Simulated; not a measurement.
# Al₂HO+ (triplet): trial inputs and their diagnosis

2 inputs are run for Al₂HO+ (triplet) as typed; the log has to tell whether the result can be used and what must change.

Computed with an electronic-structure code, Gaussian basis. Level: the settings change from run to run.

24 further runs of the same task are left out: 9 that didn't finish, 15 set aside as unsound or not needed.

## (1) What is computed

The geometry is a PBE0/def2-TZVP stationary point (not a proven minimum) of the parent state, kept for this charge and spin.

4 atoms, charge 1, spin multiplicity 3.

Atoms are counted from 1 here; the program's logs count them from 0.

Bond lengths: Al1–Al2 2.344 Å, Al2–O3 1.647 Å, O3–H4 0.946 Å. Angles: Al1–Al2–O3 180.0°, Al2–O3–H4 180.0°.

## (2) Try 1

in.yaml

```yaml
crystal:
  periodic: [false, false, false]
  atoms:
    - {symbol: Al, position_ang: [0.000000, 0.000000, -2.818500]}
    - {symbol: Al, position_ang: [0.000000, 0.000000, -0.474100]}
    - {symbol: O, position_ang: [0.000000, 0.000000, 1.173400]}
    - {symbol: H, position_ang: [0.000000, 0.000000, 2.119200]}
basis:
  gaussian: {orbitals: cc-pVDZ}
total_charge: 1
magnetization: {spin_polarized: false, initial_magnetization: 2}
correlation: {method: sc_nevpt2, electrons: outside_noble_gas, active_space: {window: {electrons: 4, orbitals: 4}, states: [{multiplicity: 3, weights: [0]}]}}
accuracy: high
scf: {lower_state_search: off}
```

Run with:

```sh
> dft run in.yaml --threads 1 --pin off --events-out ev --progress --plain --max-ram 2393MiB
```

The log of the run:

```text
Error: set 0 asks for 1 states and needs as many positive weights; it has [0.0]
```

Run time: 0.03 s. Hardware: 1 thread of Arm Neoverse V2, shared host.

**Diagnosis.** The run was refused. The list of states asked for (weights, spin or count) can't be met. Cure: mend what the message names.

## (3) Try 2

in.yaml

```yaml
crystal:
  periodic: [false, false, false]
  atoms:
    - {symbol: Al, position_ang: [0.000000, 0.000000, -1.491550]}
    - {symbol: Al, position_ang: [0.000000, 0.000000, -0.250894]}
    - {symbol: O, position_ang: [0.000000, 0.000000, 0.620963]}
    - {symbol: H, position_ang: [0.000000, 0.000000, 1.121481]}
basis:
  gaussian: {orbitals: 6-31G}
total_charge: 1
magnetization: {spin_polarized: true, initial_magnetization: 2}
correlation: {method: ccsd_t, electrons: all, diis_vectors: 4}
scf: {lower_state_search: full}
output: {forces: true}
```

Launched as before.

The log of the run:

```text
Functional definition: HF
  name "HF"
  cite "Fock, Z. Phys. 61, 126 (1930) doi:10.1007/BF01340294"
  parent pbe
  exchange = exact_x
  correlation = 0
396 factors; integrals over basis functions are off by at most 6.2e-4 eV
mean field evaluation 1: about -15090.1408 eV, gradient 5.7e1 eV
mean field evaluation 2: about -15091.2209 eV, gradient 5.6e1 eV
mean field evaluation 4: about -15103.7930 eV, gradient 2.7e0 eV
mean field evaluation 8: about -15103.9536 eV, gradient 8.0e-2 eV
mean field evaluation 16: about -15097.3959 eV, gradient 4.1e1 eV
mean field evaluation 32: about -15103.7823 eV, gradient 2.8e0 eV
mean field evaluation 64: about -15101.1493 eV, gradient 2.9e-3 eV
mean field evaluation 96: about -15100.3383 eV, gradient 3.9e0 eV
mean field evaluation 128: about -15103.9537 eV, gradient 2.2e-2 eV
mean field evaluation 160: about -15101.1489 eV, gradient 1.3e-1 eV
mean field evaluation 192: about -15092.2074 eV, gradient 1.1e-3 eV
mean field evaluation 224: about -15093.1552 eV, gradient 6.2e0 eV
mean field evaluation 256: about -15091.9530 eV, gradient 5.1e-3 eV
mean field evaluation 288: about -15099.2971 eV, gradient 2.2e0 eV
a density is far from that of the atoms, so the factors are made again for it
419 factors; integrals over basis functions are off by at most 3.6e-5 eV
mean field evaluation 320: about -15103.9426 eV, gradient 1.4e0 eV
mean field evaluation 352: about -15087.1593 eV, gradient 5.7e1 eV
mean field evaluation 384: about -15101.1483 eV, gradient 3.0e-1 eV
mean field evaluation 416: about -15103.9540 eV, gradient 6.6e-3 eV
mean field evaluation 448: about -15103.0467 eV, gradient 2.6e0 eV
mean field evaluation 480: about -15088.9114 eV, gradient 3.8e1 eV
mean field evaluation 512: about -15092.2006 eV, gradient 5.6e-1 eV
mean field evaluation 544: about -15093.6075 eV, gradient 7.7e0 eV
mean field evaluation 576: about -15091.9533 eV, gradient 3.1e-1 eV
mean field evaluation 608: about -15101.1497 eV, gradient 2.8e-2 eV
mean field evaluation 640: about -15099.3812 eV, gradient 1.4e-3 eV
mean field -15103.95407390 eV, -555.0600743881 hartree, gradient 2.0e-6 eV, S^2 2.013409; 8 other end points of the search recorded, 0 dependent functions left out
determinant -15103.95407390 eV, -555.0600743881 hartree, with singles and doubles -15107.88289153 eV, -555.2044557730 hartree
determinant -15101.14967299 eV, -554.9570145553 hartree, with singles and doubles -15105.36564295 eV, -555.1119485940 hartree
reference -15103.95407390 eV, -555.0600743881 hartree; 18, 16 occupied and 19, 21 virtual orbitals, 419 factors
second order -3.57431744 eV of doubles, -0.00000000 eV of singles
cycle   1  -3.92957627 eV  change   -7.6e-4 eV  update   1.6e-3
cycle   2  -3.93007584 eV  change   -5.0e-4 eV  update   1.2e-3
cycle   3  -3.93040285 eV  change   -3.3e-4 eV  update   6.9e-4
cycle   4  -3.93039864 eV  change    4.2e-6 eV  update   1.9e-4
cycle   5  -3.93060887 eV  change   -2.1e-4 eV  update   5.3e-5
cycle   6  -3.93066001 eV  change   -5.1e-5 eV  update   1.9e-5
cycle   7  -3.93068535 eV  change   -2.5e-5 eV  update   6.7e-6
cycle   8  -3.93068585 eV  change   -5.0e-7 eV  update   2.4e-6
cycle   9  -3.93068458 eV  change    1.3e-6 eV  update   1.4e-6
perturbative correction -0.08317612 eV, -0.0030566661 hartree
the calculation of the forces begins
Total energy: -15107.96793461 eV, -555.2075810483 hartree
Atom 0 at     0.000000     0.000000    -1.491550 Å, force     0.000000    -0.000000   -74.738427 eV/Å
Atom 1 at     0.000000     0.000000    -0.250894 Å, force    -0.000000    -0.000000  -227.280147 eV/Å
Atom 2 at     0.000000     0.000000     0.620963 Å, force     0.000000    -0.000000   132.491879 eV/Å
Atom 3 at     0.000000     0.000000     1.121481 Å, force    -0.000000    -0.000000   169.526695 eV/Å
Dipole moment:     0.000000    -0.000000    -0.331022 e Å
```

It took 12 s on 1 thread of Arm Neoverse V2, shared host.

**Diagnosis.** The run converged, which proves nothing about the input. The coordinates are scaled by the bohr-ångström factor. The shortest distance is 0.50 Å, against 0.95 Å in the geometry of step 1. Its energy belongs to another geometry. To mend it, restore the coordinates in ångström.

## (4) Summary

```csv
try,level,ended,cause,time
1,"NEVPT2(4,4)/cc-pVDZ",refused,"the list of states asked for (weights, spin or count) can't be met",0.03 s
2,CCSD(T) on UHF/6-31G,converged,the coordinates are scaled by the bohr-ångström factor,12 s
```

1 refused, 1 converged. The input that converges on a wrong geometry or spin is the dangerous one: no error points at it, so geometry and ⟨S²⟩ have to be checked.
